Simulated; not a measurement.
**NH₃ (triplet): correlated methods under varied settings at distance H1–H2 along a hydrogen transfer = 0.745 Å**

What do other methods and options give for NH₃ (triplet) at this geometry, and how long do they take?

The runs use an electronic-structure code, Gaussian basis; the settings change from run to run.

7 further runs of the same task are left out: 5 that didn't finish, 2 set aside as unsound or not needed.

## 1. The geometry

The geometry derives from fragments relaxed apart (PBE0/def2-TZVP) and kept rigid, so it is no stationary point. A hydrogen atom is moved between rigid fragments.

4 atoms, charge 0, spin multiplicity 3.

Atoms are counted from 1 here; the program's logs count them from 0.

Bond lengths: H1–H2 0.745 Å, H2–N3 1.275 Å, N3–H4 1.040 Å. Angles: H1–H2–N3 180.0°, H2–N3–H4 105.0°.

Geometry (Å):

```
H    -1.8409    0.0594    0.0000
H    -1.0959    0.0594    0.0000
N     0.1791    0.0594    0.0000
H     0.4482   -0.9448    0.0000
```

## 2. CCSD(T)/6-31G

in.yaml

```yaml
crystal:
  periodic: [false, false, false]
  atoms:
    - {symbol: H, position_ang: [-1.840913, 0.059434, 0.000000]}
    - {symbol: H, position_ang: [-1.095913, 0.059434, 0.000000]}
    - {symbol: N, position_ang: [0.179087, 0.059434, 0.000000]}
    - {symbol: H, position_ang: [0.448169, -0.944792, 0.000000]}
basis:
  gaussian: {orbitals: 6-31G}
magnetization: {spin_polarized: false, initial_magnetization: 2}
hamiltonian: {xc: {name: PBE}}
correlation: {method: ccsd_t, electrons: all, diis_vectors: 2}
output: {forces: true}
```

Launch:

```
$ dft run in.yaml --threads 1 --pin off --events-out ev --progress --plain --max-ram 2393MiB
```

Standard output:

```text
Functional definition: PBE
  name "PBE"
  cite "Perdew, Burke & Ernzerhof, Phys. Rev. Lett. 77, 3865 (1996) doi:10.1103/PhysRevLett.77.3865"
  parent pbe
  parameter kappa = 0.804
  parameter beta = 0.06672455060314922
  exchange = pbe_x(kappa = kappa, mu = beta*pi^2/3)
  correlation = pbe_c(beta = beta)
228 factors; integrals over basis functions are off by at most 9.1e-4 eV
mean field evaluation 1: about -1529.6978 eV, gradient 2.3e1 eV
mean field evaluation 2: about -1529.6877 eV, gradient 2.3e1 eV
mean field evaluation 4: about -1531.1043 eV, gradient 3.9e0 eV
mean field evaluation 8: about -1531.1931 eV, gradient 5.7e-2 eV
mean field -1531.19312519 eV, -56.2703094706 hartree, gradient 7.0e-6 eV, S^2 2.000000; 0 other end points of the search recorded, 0 dependent functions left out
mean field evaluation 16: about -1523.4860 eV, gradient 9.1e0 eV
reference -1523.63244637 eV, -55.9924596490 hartree; 6, 4 occupied and 9, 11 virtual orbitals, 228 factors
second order -2.55964634 eV of doubles, -0.32317236 eV of singles
cycle   1  -3.14174385 eV  change   -2.5e-1 eV  update   4.1e-2
cycle   2  -3.28744989 eV  change   -1.5e-1 eV  update   1.7e-2
cycle   3  -3.30766988 eV  change   -2.0e-2 eV  update   5.7e-3
cycle   4  -3.31119849 eV  change   -3.5e-3 eV  update   2.8e-3
cycle   5  -3.30990206 eV  change    1.3e-3 eV  update   1.3e-3
cycle   6  -3.31017348 eV  change   -2.7e-4 eV  update   6.3e-4
cycle   7  -3.31006045 eV  change    1.1e-4 eV  update   2.9e-4
cycle   8  -3.31011186 eV  change   -5.1e-5 eV  update   1.3e-4
cycle   9  -3.31007596 eV  change    3.6e-5 eV  update   5.0e-5
cycle  10  -3.31006638 eV  change    9.6e-6 eV  update   2.9e-5
cycle  11  -3.31005096 eV  change    1.5e-5 eV  update   1.4e-5
cycle  12  -3.31004666 eV  change    4.3e-6 eV  update   7.9e-6
cycle  13  -3.31004212 eV  change    4.5e-6 eV  update   4.5e-6
cycle  14  -3.31004242 eV  change   -2.9e-7 eV  update   2.0e-6
cycle  15  -3.31004241 eV  change    6.2e-9 eV  update   1.2e-6
perturbative correction -0.03861400 eV, -0.0014190383 hartree
the calculation of the forces begins
Total energy: -1526.98110278 eV, -56.1155205023 hartree
Atom 0 at    -1.840913     0.059434     0.000000 Å, force    -3.164841    -0.261618    -0.000000 eV/Å
Atom 1 at    -1.095913     0.059434     0.000000 Å, force    -0.059064     0.276847     0.000000 eV/Å
Atom 2 at     0.179087     0.059434     0.000000 Å, force     3.210000     0.688841     0.000000 eV/Å
Atom 3 at     0.448169    -0.944792     0.000000 Å, force     0.013905    -0.704071    -0.000000 eV/Å
Dipole moment:     0.026146    -0.369515     0.000000 e Å
```

Run time: 0.84 s. Hardware: 1 thread of Arm Neoverse V1, shared host.

From the report: correlation -3.3487 eV; T1 0.025; largest double amplitude 0.05. The orbitals are Kohn-Sham ones, so correlation energy and T1 don't compare with those on Hartree-Fock orbitals.

## 3. FCI/6-31G

in.yaml: that of step 2 with these lines changed.

```diff
@@ -10,4 +10,3 @@
 magnetization: {spin_polarized: false, initial_magnetization: 2}
-hamiltonian: {xc: {name: PBE}}
-correlation: {method: ccsd_t, electrons: all, diis_vectors: 2}
-output: {forces: true}
+correlation: {method: fci, electrons: outside_noble_gas}
+scf: {lower_state_search: off}
```

The command is unchanged.

Standard output:

```text
Functional definition: HF
  name "HF"
  cite "Fock, Z. Phys. 61, 126 (1930) doi:10.1007/BF01340294"
  parent pbe
  exchange = exact_x
  correlation = 0
these checks for a lower state are left out or cut short: stability, starts, cluster_reference, orbital_swaps, neighbouring_geometries, increment
336 factors; integrals over basis functions are off by at most 3.8e-8 eV
mean field evaluation 1: about -1523.2655 eV, gradient 1.1e1 eV
mean field evaluation 2: about -1523.2653 eV, gradient 1.1e1 eV
mean field evaluation 4: about -1523.8811 eV, gradient 1.7e0 eV
mean field evaluation 8: about -1523.9212 eV, gradient 3.1e-3 eV
mean field -1523.92123975 eV, -56.0030726101 hartree, gradient 7.2e-6 eV, S^2 2.000000; 0 other end points of the search recorded, 0 dependent functions left out
1 core orbitals not correlated: weight in the atoms' cores, before any rotation towards them, 1.000 or more for the frozen orbitals, at most 0.000 for the correlated occupied ones
reference -1523.92123975 eV, -56.0030726101 hartree; 5, 3 occupied and 9, 11 virtual orbitals, 336 factors
state -1526.96666730 eV, -56.1149900083 hartree
Total energy: -1526.96666730 eV, -56.1149900083 hartree
Checks for a lower state left out: stability, starts, cluster_reference, orbital_swaps, neighbouring_geometries, increment
```

It took 1.8 s on 1 thread of Arm Neoverse V1, shared host.

From the report: 493,680 determinants, symmetry A''.

## 4. CASSCF(4,8)/6-31++G**

in.yaml: that of step 3 with these lines changed.

```diff
@@ -8,5 +8,5 @@
 basis:
-  gaussian: {orbitals: 6-31G}
+  gaussian: {orbitals: "6-31++G**"}
 magnetization: {spin_polarized: false, initial_magnetization: 2}
-correlation: {method: fci, electrons: outside_noble_gas}
-scf: {lower_state_search: off}
+correlation: {active_space: {window: {electrons: 4, orbitals: 8}}}
+output: {forces: true}
```

Launched as before.

Standard output:

```text
Functional definition: HF
  name "HF"
  cite "Fock, Z. Phys. 61, 126 (1930) doi:10.1007/BF01340294"
  parent pbe
  exchange = exact_x
  correlation = 0
347 factors; integrals over basis functions are off by at most 1.5e-3 eV
mean field evaluation 1: about -1523.8544 eV, gradient 1.2e1 eV
mean field evaluation 2: about -1523.8541 eV, gradient 1.2e1 eV
mean field evaluation 4: about -1524.5918 eV, gradient 2.1e0 eV
mean field evaluation 8: about -1524.6344 eV, gradient 5.7e-3 eV
mean field -1524.63435136 eV, -56.0292789782 hartree, gradient 3.6e-6 eV, S^2 2.000000; 0 other end points of the search recorded, 0 dependent functions left out
reference -1524.63435136 eV, -56.0292789782 hartree; 6, 4 occupied and 31, 33 virtual orbitals, 347 factors
state -1525.94289848 eV, -56.0773671980 hartree
the calculation of the forces begins
Total energy: -1525.94289848 eV, -56.0773671980 hartree
Atom 0 at    -1.840913     0.059434     0.000000 Å, force    -2.140920    -0.255563     0.000000 eV/Å
Atom 1 at    -1.095913     0.059434     0.000000 Å, force    -1.956569     0.224601    -0.000000 eV/Å
Atom 2 at     0.179087     0.059434     0.000000 Å, force     4.295190     0.147415    -0.000000 eV/Å
Atom 3 at     0.448169    -0.944792     0.000000 Å, force    -0.197701    -0.116453     0.000000 eV/Å
Dipole moment:     0.105623    -0.339112     0.000000 e Å
```

Wall time 2.4 s (1 thread of Arm Neoverse V1, shared host).

From the report: 784 determinants; active occupations 1.97, 1.00, 0.99, 0.03, 0.00, 0.00, 0.00, 0.00.

## 5. BCCD(T) on UHF/cc-pVDZ

in.yaml: that of step 4 with these lines changed.

```diff
@@ -8,5 +8,5 @@
 basis:
-  gaussian: {orbitals: "6-31++G**"}
-magnetization: {spin_polarized: false, initial_magnetization: 2}
-correlation: {active_space: {window: {electrons: 4, orbitals: 8}}}
+  gaussian: {orbitals: cc-pVDZ}
+magnetization: {spin_polarized: true, initial_magnetization: 2}
+correlation: {method: bccd_t, electrons: valence}
 output: {forces: true}
```

Launched as before.

Standard output:

```text
Functional definition: HF
  name "HF"
  cite "Fock, Z. Phys. 61, 126 (1930) doi:10.1007/BF01340294"
  parent pbe
  exchange = exact_x
  correlation = 0
266 factors; integrals over basis functions are off by at most 1.3e-3 eV
mean field evaluation 1: about -1524.1822 eV, gradient 9.7e0 eV
mean field evaluation 2: about -1524.1821 eV, gradient 9.7e0 eV
mean field evaluation 4: about -1524.9066 eV, gradient 1.3e0 eV
mean field evaluation 8: about -1524.9263 eV, gradient 3.6e-4 eV
mean field evaluation 16: about -1524.9263 eV, gradient 1.2e-1 eV
mean field -1524.92633788 eV, -56.0400092849 hartree, gradient 2.7e-6 eV, S^2 2.029861; 1 other end points of the search recorded, 0 dependent functions left out
determinant -1524.92633788 eV, -56.0400092849 hartree, with singles and doubles -1529.59568002 eV, -56.2116044435 hartree
determinant -1521.56856242 eV, -55.9166133129 hartree, with singles and doubles -1526.28567300 eV, -56.0899639292 hartree
1 core orbitals not correlated: weight in the atoms' cores, before any rotation towards them, 1.000 or more for the frozen orbitals, at most 0.000 for the correlated occupied ones
reference -1524.92633788 eV, -56.0400092849 hartree; 5, 3 occupied and 23, 25 virtual orbitals, 266 factors
second order -3.93620920 eV of doubles, -0.00000000 eV of singles
cycle   1  -4.66396931 eV  change    5.4e-3 eV  update   3.1e-3
cycle   2  -4.66358882 eV  change    3.8e-4 eV  update   1.1e-3
cycle   3  -4.66343829 eV  change    1.5e-4 eV  update   6.2e-4
cycle   4  -4.66362698 eV  change   -1.9e-4 eV  update   2.9e-4
cycle   5  -4.66372173 eV  change   -9.5e-5 eV  update   1.3e-4
cycle   6  -4.66369112 eV  change    3.1e-5 eV  update   6.2e-5
cycle   7  -4.66368839 eV  change    2.7e-6 eV  update   3.0e-5
cycle   8  -4.66368659 eV  change    1.8e-6 eV  update   1.1e-5
cycle   9  -4.66368527 eV  change    1.3e-6 eV  update   3.2e-6
cycle  10  -4.66368532 eV  change   -4.8e-8 eV  update   1.1e-6
perturbative correction -0.08466426 eV, -0.0031113543 hartree
the calculation of the forces begins
mean field evaluation 32: about -1524.9263 eV, gradient 2.7e-6 eV
Total energy: -1529.67468746 eV, -56.2145079135 hartree
Atom 0 at    -1.840913     0.059434     0.000000 Å, force    -3.683561    -0.293253     0.000000 eV/Å
Atom 1 at    -1.095913     0.059434     0.000000 Å, force     0.937802     0.159190    -0.000000 eV/Å
Atom 2 at     0.179087     0.059434     0.000000 Å, force     2.984996     0.688363     0.000000 eV/Å
Atom 3 at     0.448169    -0.944792     0.000000 Å, force    -0.239238    -0.554300    -0.000000 eV/Å
Dipole moment:     0.075090    -0.292408    -0.000000 e Å
```

It took 1.2 s on 1 thread of Arm Neoverse V1, shared host.

From the report: ⟨S²⟩ of the determinant 2.030 (pure triplet: 2.00); correlation -4.7483 eV; largest double amplitude 0.03.

## 6. The runs in one table

Where basis and cores are those of an earlier FCI/6-31G run (-1526.9667 eV), and the state is the same kind, the miss against it is given.

| level | correlated | functions | energy (eV) | from FCI (meV) | time |
| --- | --- | --- | --- | --- | --- |
| CCSD(T)/6-31G (on PBE orbitals) | all | 15 | -1526.9811 |  | 0.84 s |
| FCI/6-31G | outside noble gas | 15 | -1526.9667 | 0.0 | 1.8 s |
| CASSCF(4,8)/6-31++G** |  | 37 | -1525.9429 |  | 2.4 s |
| BCCD(T) on UHF/cc-pVDZ | valence | 29 | -1529.6747 |  | 1.2 s |

## 7. Outcome

| quantity | value |
| --- | --- |
| runs | 4 |
| quickest | CCSD(T)/6-31G (on PBE orbitals), 0.84 s |
| slowest | CASSCF(4,8)/6-31++G**, 2.4 s |

In words: Total energies in different bases, with other cores or another treatment of relativity can't be set against each other. CASSCF(4,8)/6-31++G** took 3 times as long as CCSD(T)/6-31G (on PBE orbitals); the jobs differ in more than the method.
